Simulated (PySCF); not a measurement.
# SO2 (sulfur dioxide): B3LYP/STO-6G

What is the vertical singlet–triplet gap of SO2 (sulfur dioxide) at B3LYP/STO-6G? 

Program for the calculation: PySCF 2.14.0.

20 further runs of the same task are left out: 9 that didn't finish, 11 set aside as unsound or not needed.

**Experimental background.**

In its ground state SO$_2$ is a bent molecule with two equivalent, short S–O bonds of multiple-bond character, whose motions are a symmetric stretch $\nu_1$, a bend $\nu_2$ and an antisymmetric stretch $\nu_3$.

For the ground state, FTIR absorption of 1000 µL/L SO$_2$ in SF$_6$ at about atmospheric pressure has its characteristic peak at $1360$ cm$^{-1}$ [2]. The source calls this the symmetrical stretch [2], but the position is that of $\nu_3$; $\nu_1$ lies well below it. The monomer in its stable site in solid argon at 10 K has $\nu_3$ at $1355.0$ cm$^{-1}$ [3], and the small difference may come from the matrix.

Most of the values here are for the excited $\tilde{C}\,^1B_2$ state. Its 0–0 origin, from rotationally resolved UV spectra of earlier work, is $42573.450 \pm 0.004$ cm$^{-1}$ (uncertainties for this state are $2\sigma$) [1]. This origin includes the change in zero-point energy, which puts it roughly 700 cm$^{-1}$ below the difference between the potential minima. The same earlier work gives $\nu_2 = 377.483 \pm 0.004$ cm$^{-1}$, and a Coriolis-deperturbed fit based on earlier data gives $\nu_1 = 960.047 \pm 0.019$ cm$^{-1}$ [1].

IR-UV double resonance fluorescence in a supersonic jet places the $\nu_3$ fundamental at $212.576 \pm 0.006$ cm$^{-1}$ and the deperturbed levels $(0,0,3)$ and $(0,0,5)$ at $890.943 \pm 0.011$ and $1595.795 \pm 0.013$ cm$^{-1}$ [1]. The step from one to three quanta is thus 678 cm$^{-1}$, more than three times the fundamental, so no harmonic ladder describes this mode. Combination levels include $(0,1,1)$ at $582.196 \pm 0.010$ cm$^{-1}$, also deperturbed, and $(1,0,1)$ at $1261.311 \pm 0.007$ cm$^{-1}$ [1].

The effective rotational constants of the $\tilde{C}$ zero-point level, again from earlier work, are $A = 1.15050 \pm 0.00009$, $B = 0.34751 \pm 0.00005$ and $C = 0.26537 \pm 0.00004$ cm$^{-1}$ [1]. With one quantum of $\nu_3$ they become $1.1474 \pm 0.0016$, $0.3444 \pm 0.0005$ and $0.2614 \pm 0.0004$ cm$^{-1}$ [1].

In the absorption band between 190 and 220 nm, trace SO$_2$ in SF$_6$ has a peak at $205.79$ nm, located from the common zero of first-derivative spectra taken with an excimer lamp [4]. It is a single vibronic feature and not a vertical excitation energy.

Double ionisation of an effusive jet by $40.81$ eV photons, followed by electron and ion coincidences, yields O$_2^+$ + S$^+$ with an onset at about $35.3$ eV and peak intensity at about $36.2$ eV [5]. The channel arises from dication states in the region of $^3B_1$, $^1B_1$ and $^1B_2$, and its onset is well above the thermodynamic threshold for ground-state products [5].

Sources

[1] "Observation of b$_2$ symmetry vibrational levels of the SO$_2$ $\tilde{\mbox{C}}$ $^1$B$_2$ state: Vibrational level staggering, Coriolis interactions, and rotation-vibration constants" (2016, arXiv:1604.06817)
[2] "Electrochemical and Infrared Absorption Spectroscopy Detection of SF6 Decomposition Products" (2017, doi:10.3390/s17112627)
[3] "Structure and IR Spectroscopic Properties of HNCO Complexes with SO2 Isolated in Solid Argon" (2021, doi:10.3390/molecules26216441)
[4] "Application of Excimer Lamp in Quantitative Detection of SF6 Decomposition Component SO2" (2021, doi:10.3390/s21248165)
[5] "Abiotic molecular oxygen production -- ionic pathway from sulphur dioxide" (2021, arXiv:2108.12672)

This is context; the session makes no direct comparison.

### 1 The system as given

SO2: 3 atoms, total charge 0, spin state singlet. SMILES: `O=S=O`. Geometry: relaxed at GFN2-xTB.

Bond lengths: O1–S2 1.434 Å, S2–O3 1.434 Å. Angles: O1–S2–O3 116.4°.

### 2 A single-point energy at B3LYP/STO-6G

The input, input.py:

```python
from pyscf import gto, dft

molecule = gto.M(
    atom='''
O       -0.970250       0.629650      -0.459050
S        0.280030       0.371410       0.194090
O        0.690220      -1.001060       0.264960
''',
    charge=0,
    basis='sto-6g',
    verbose=3,
    spin=0,
    max_memory=1860,
)

myscf = dft.RKS(molecule)
myscf.xc = 'b3lyp'
myscf.conv_tol = 1e-10
myscf.grids.level = 5
myscf.kernel()
if not myscf.converged:
    myscf = myscf.newton().run(myscf.mo_coeff, myscf.mo_occ)

e_final = myscf.e_tot
print(f'total energy: {e_final:.8f} hartree')
```

Launch:

```bash
$ OMP_NUM_THREADS=1 python input.py
```

Log:

```text
converged SCF energy = -546.378914109113
total energy: -546.37891411 hartree
```

It took 2.8 s on 1 thread of Arm Neoverse V1, shared host; peak memory 0.19 GiB.

### 3 The triplet, same level

The input, input.py:

```python
from pyscf import gto, dft

system = gto.M(
    atom='''
O     -1.833507     1.189866    -0.867479
S      0.529180     0.701863     0.366777
O      1.304327    -1.891729     0.500702
''',
    spin=2,
    unit='bohr',
    verbose=3,
    max_memory=1860,
    basis='sto-6g',
)

mf = dft.UKS(system, xc='b3lyp')
mf.grids.level = 5
mf.conv_tol = 1e-10
mf.kernel()
if not mf.converged:
    mf = mf.newton().run(mf.mo_coeff, mf.mo_occ)

e_final = mf.e_tot
print('E = %.10f Eh' % e_final)
```

Launch:

```bash
$ OMP_NUM_THREADS=1 python input.py
```

Log:

```text
WARN: HOMO -0.12019718215195 >= LUMO -0.300048117263419

converged SCF energy = -546.31180726744  <S^2> = 2.0077884  2S+1 = 3.0051877
E = -546.3118072674 Eh
```

It took 5.4 s on 1 thread of Arm Neoverse V1, shared host; peak memory 0.2 GiB.

### 4 Summary of results

Level: B3LYP/STO-6G.

| quantity | value |
| --- | --- |
| singlet: total energy | -546.37891 Eh |
| singlet: dipole moment | 1.54 D |
| singlet: HOMO energy | -3.66 eV |
| singlet: LUMO energy | 0.76 eV |
| singlet: HOMO–LUMO gap | 4.42 eV |
| triplet: total energy | -546.31181 Eh |
| triplet: dipole moment | 1.18 D |
| triplet: HOMO energy (highest over α and β) | -1.80 eV |
| triplet: LUMO energy (lowest over α and β) | -1.06 eV |
| triplet: ⟨S²⟩ | 2.008 |
| vertical energy of the triplet above the singlet | 1.826 eV |

In words: At this shape the triplet lies 1.83 eV (176 kJ/mol) above the singlet. In a minimal basis such a difference can be off by several eV, whatever the method. Mulliken charges (singlet) run from -0.40 on O1 to +0.79 on S2.
